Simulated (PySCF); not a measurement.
**`Cl/C=C/Cl`: ΔSCF against reference XPS values**

What was measured (core binding energies): C 1s of C2/C3 292.34 eV [1]. Sources and the comparison follow the method.

Species: C₂H₂Cl₂.
Atom-mapped SMILES: `[Cl:1]/[CH:2]=[CH:3]/[Cl:4]`

Computed with delta-SCF UKS SCAN, pcX-3 on the ionised atom, pcseg-2 elsewhere, spin-free X2C in PySCF. These are vertical core ionisation energies against the vacuum level, from separate self-consistent calculations with and without the core hole.

| atom | environment | level | this calculation (eV) | reference (eV) | difference (eV) | source |
| --- | --- | --- | --- | --- | --- | --- |
| C2/C3 | vinylic C–Cl carbon | C 1s | 292.19 | 292.34 | -0.15 | [1] |

[1] measured, gas; Wang, Chong, Molecules 2025, 30, 2887 (The role of exchange energy in modeling core-electron binding energies of strongly polar bonds) Note: vertical.

Question: How well does this level of theory reproduce the measurements here?

Answer: The one measured value differs by -0.15 eV, too little evidence for a typical error. The calculation is vertical and has no vibrational structure, and measured positions depend on the energy calibration.

Question: What does the calculation give for the levels without a reference value here?

Answer: Cl1/Cl4 Cl 1s 2829.34 eV; Cl1/Cl4 Cl 2p3/2 206.64 eV.

Atoms equivalent by their bonding share one computed value, that of the first of them. The 2p values add to the ΔSCF energy of one spin-free hole a correction within the shell (spin–orbit coupling, ligand field). 2p1/2 minus 2p3/2 (ligand field included): Cl 1.66 eV. Isolated species at its PBE0-D3(BJ)/def2-TZVP geometry, gas phase.

The run took 18 s of wall time on Arm Neoverse V1, one thread, no GPU, on a shared host, and the process peaked at 0.85 GiB of memory.
